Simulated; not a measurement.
# The cluster C2Zr2: a spread of methods and bases

Aim: run the cluster C2Zr2 under a spread of inputs, and see what each costs and gives.

Program: an electronic-structure code, Gaussian basis. Level of theory: the settings change from run to run. These are calculated values, not measurements.

## (1) The relaxed structure

The geometry comes from an earlier relaxation with PBE0-D4 in a triple-zeta def2 set; it is a stationary point. Zr takes a core potential in def2 sets; no spin-orbit term is included.

4 atoms, charge 0, spin multiplicity 1.

Atoms are counted from 1 here; the program's logs count them from 0.

Bond lengths: Zr1–C3 2.092 Å, Zr2–C3 2.156 Å, Zr2–C4 2.113 Å, C3–C4 1.297 Å. Angles: C3–Zr2–C4 35.3°, Zr1–C3–Zr2 72.4°, Zr1–C3–C4 142.9°, Zr2–C3–C4 70.5°, Zr2–C4–C3 74.1°.

Coordinates:

```xyz
4

Zr   -0.34634    1.75424    0.27813
Zr   -0.75805   -0.30724   -1.09183
C     0.52748   -0.11446    0.62769
C     0.57690   -1.33254    0.18601
```

## (2) RPBE/def2-SVPD

in.yaml

```yaml
crystal:
  periodic: [false, false, false]
  atoms:
    - {symbol: Zr, position_ang: [-0.346341, 1.754241, 0.278131]}
    - {symbol: Zr, position_ang: [-0.758048, -0.307241, -1.091833]}
    - {symbol: C, position_ang: [0.527483, -0.114462, 0.627693]}
    - {symbol: C, position_ang: [0.576896, -1.332539, 0.186008]}
basis:
  gaussian: {orbitals: def2-SVPD}
hamiltonian: {xc: {name: RPBE}}
scf: {omitted_lower_state_checks: [starts]}
```

On the command line:

```console
$ dft run in.yaml --threads 4 --pin off --events-out ev --progress --plain --max-ram 3916MiB
```

The program printed:

```text
Functional definition: RPBE
  name "RPBE"
  cite "Hammer, Hansen & Nørskov, Phys. Rev. B 59, 7413 (1999) doi:10.1103/PhysRevB.59.7413"
  cite "Perdew, Burke & Ernzerhof, Phys. Rev. Lett. 77, 3865 (1996) doi:10.1103/PhysRevLett.77.3865"
  parameter kappa = 0.804
  parameter beta = 0.06672455060314922
  exchange = rpbe_x(kappa = kappa, mu = beta*pi^2/3)
  correlation = pbe_c(beta = beta)
these checks for a lower state are left out or cut short: starts
894 factors; their error is unknown
mean field evaluation 1: about -4600.8113 eV, gradient 9.9e1 eV
mean field evaluation 2: about -4019.6574 eV, gradient 2.9e2 eV
mean field evaluation 4: about -4579.1313 eV, gradient 1.1e2 eV
mean field evaluation 8: about -4630.0514 eV, gradient 8.4e-1 eV
mean field -4630.01983480 eV, -170.1500905888 hartree, gradient 1.3e-5 eV, S^2 0.000000; 0 other end points of the search recorded, 0 dependent functions left out
reference -4630.01987410 eV, -170.1500920330 hartree; 18, 18 occupied and 90, 90 virtual orbitals, 894 factors
Total energy: -4630.01987410 eV, -170.1500920330 hartree
Checks for a lower state left out: starts
```

Wall time 1.6 s (4 threads of Arm Neoverse V1, shared host).

## (3) HSE06/def2-SVPD

in.yaml: that of step 2 with these lines changed.

```diff
@@ -9,3 +9,4 @@
   gaussian: {orbitals: def2-SVPD}
-hamiltonian: {xc: {name: RPBE}}
+hamiltonian: {xc: {name: HSE06}}
 scf: {omitted_lower_state_checks: [starts]}
+output: {forces: true}
```

Launched as before.

The program printed:

```text
Functional definition: HSE06
  name "HSE06"
  cite "Heyd, Scuseria & Ernzerhof, J. Chem. Phys. 118, 8207 (2003) doi:10.1063/1.1564060"
  cite "Krukau, Vydrov, Izmaylov & Scuseria, J. Chem. Phys. 125, 224106 (2006) doi:10.1063/1.2404663"
  cite "Heyd & Scuseria, J. Chem. Phys. 120, 7274 (2004) doi:10.1063/1.1668634"
  cite "Ernzerhof & Perdew, J. Chem. Phys. 109, 3313 (1998) doi:10.1063/1.476928"
  cite "Perdew, Burke & Ernzerhof, Phys. Rev. Lett. 77, 3865 (1996) doi:10.1103/PhysRevLett.77.3865"
  parent pbe
  parameter a = 0.25
  parameter omega = 0.11/bohr
  # The whole range is PBE's own exchange, as in plane waves. The composition of these papers is wPBEh.
  exchange = pbe_x - a*pbe_x_sr(omega) + a*exact_x_sr(omega)
  correlation = pbe_c
these checks for a lower state are left out or cut short: starts
1044 factors; integrals over basis functions are off by at most 7.5e-4 eV
101 factors; integrals over basis functions are off by at most 8.3e-6 eV
mean field evaluation 1: about -4598.9510 eV, gradient 9.1e1 eV
mean field evaluation 2: about -4168.3957 eV, gradient 3.0e2 eV
mean field evaluation 4: about -4591.6918 eV, gradient 9.1e1 eV
mean field evaluation 8: about -4623.2962 eV, gradient 1.1e0 eV
mean field -4623.31681627 eV, -169.9037592011 hartree, gradient 2.0e-5 eV, S^2 0.000000; 0 other end points of the search recorded, 0 dependent functions left out
the calculation of the forces begins
reference -4623.31685683 eV, -169.9037606917 hartree; 18, 18 occupied and 90, 90 virtual orbitals, 1044 factors
Total energy: -4623.31685683 eV, -169.9037606917 hartree
Atom 0 at    -0.346341     1.754241     0.278131 Å, force    -0.009626     0.026417     0.004930 eV/Å
Atom 1 at    -0.758048    -0.307241    -1.091833 Å, force     0.033648    -0.029506     0.026766 eV/Å
Atom 2 at     0.527483    -0.114462     0.627693 Å, force    -0.012454     0.513682     0.184192 eV/Å
Atom 3 at     0.576896    -1.332539     0.186008 Å, force    -0.011568    -0.510593    -0.215889 eV/Å
Dipole moment:    -0.611843     0.832597    -0.437993 e Å
Checks for a lower state left out: starts
```

Run time: 2.7 s. Hardware: 4 threads of Arm Neoverse V1, shared host.

Largest force 0.554 eV/Å, dipole 5.39 D.

## (4) wPBEh/def2-SVP

Set apart from the defaults: charge -1, multiplicity 2, atoms shaken by 0.03 Å.

in.yaml

```yaml
crystal:
  periodic: [false, false, false]
  atoms:
    - {symbol: Zr, position_ang: [-0.346515, 1.799371, 0.315734]}
    - {symbol: Zr, position_ang: [-0.737933, -0.313173, -1.113159]}
    - {symbol: C, position_ang: [0.532278, -0.081972, 0.602495]}
    - {symbol: C, position_ang: [0.590817, -1.304729, 0.180914]}
basis:
  gaussian: {orbitals: def2-SVP}
total_charge: -1
magnetization: {spin_polarized: true, initial_magnetization: 1}
hamiltonian: {xc: {name: wPBEh}}
```

Launched as before.

The program printed:

```text
Functional definition: wPBEh
  name "wPBEh"
  cite "Heyd, Scuseria & Ernzerhof, J. Chem. Phys. 118, 8207 (2003) doi:10.1063/1.1564060"
  cite "Krukau, Vydrov, Izmaylov & Scuseria, J. Chem. Phys. 125, 224106 (2006) doi:10.1063/1.2404663"
  cite "Heyd & Scuseria, J. Chem. Phys. 120, 7274 (2004) doi:10.1063/1.1668634"
  cite "Ernzerhof & Perdew, J. Chem. Phys. 109, 3313 (1998) doi:10.1063/1.476928"
  cite "Perdew, Burke & Ernzerhof, Phys. Rev. Lett. 77, 3865 (1996) doi:10.1103/PhysRevLett.77.3865"
  parent pbe
  parameter a = 0.25
  parameter omega = 0.11/bohr
  exchange = wpbe_x - a*pbe_x_sr(omega) + a*exact_x_sr(omega)
  correlation = pbe_c
950 factors; integrals over basis functions are off by at most 1.1e-3 eV
87 factors; integrals over basis functions are off by at most 1.3e-5 eV
mean field evaluation 1: about -4617.6393 eV, gradient 3.2e1 eV
mean field evaluation 2: about -4480.6822 eV, gradient 1.2e2 eV
mean field evaluation 4: about -4599.0513 eV, gradient 6.3e1 eV
mean field evaluation 8: about -4624.4044 eV, gradient 1.9e0 eV
mean field evaluation 16: about -4624.6324 eV, gradient 2.3e-1 eV
mean field evaluation 32: about -4624.6590 eV, gradient 2.9e-2 eV
mean field evaluation 64: about -4624.5506 eV, gradient 2.4e0 eV
mean field evaluation 96: about -4624.5751 eV, gradient 5.7e-1 eV
mean field evaluation 128: about -4624.5047 eV, gradient 7.2e-1 eV
mean field -4624.65919214 eV, -169.9530906045 hartree, gradient 7.3e-6 eV, S^2 1.075347; 10 other end points of the search recorded, 0 dependent functions left out
reference -4624.65922818 eV, -169.9530919289 hartree; 19, 18 occupied and 71, 72 virtual orbitals, 950 factors
Total energy: -4624.65922818 eV, -169.9530919289 hartree
```

Run time: 26 s. Hardware: 4 threads of Arm Neoverse V1, shared host.

⟨S²⟩ 1.075. The spin excess of 0.33 shows a contaminated determinant.

## (5) The runs in one table

| level | charge | multiplicity | geometry | functions | energy (eV) | time |
| --- | --- | --- | --- | --- | --- | --- |
| RPBE/def2-SVPD | 0 | 1 | relaxed | 108 | -4630.020 | 1.6 s |
| HSE06/def2-SVPD | 0 | 1 | relaxed | 108 | -4623.317 | 2.7 s |
| wPBEh/def2-SVP | -1 | 2 | shaken | 90 | -4624.659 | 26 s |

## (6) Summary of results

| quantity | value |
| --- | --- |
| runs | 3 |
| quickest | RPBE/def2-SVPD, 1.6 s |
| slowest | wPBEh/def2-SVP, 26 s |
| spread of total energies, same state and geometry | 6.7 eV |

**Reading.** wPBEh/def2-SVP took 17 times as long as RPBE/def2-SVPD. The jobs differ in tasks and options as well as level. The totals spread over 7 eV; they can't be compared across methods or bases. At the PBE0-D4/def2-TZVP geometry and in the same state, runs without warnings or point charges leave forces up to 0.55 eV/Å (HSE06/def2-SVPD).
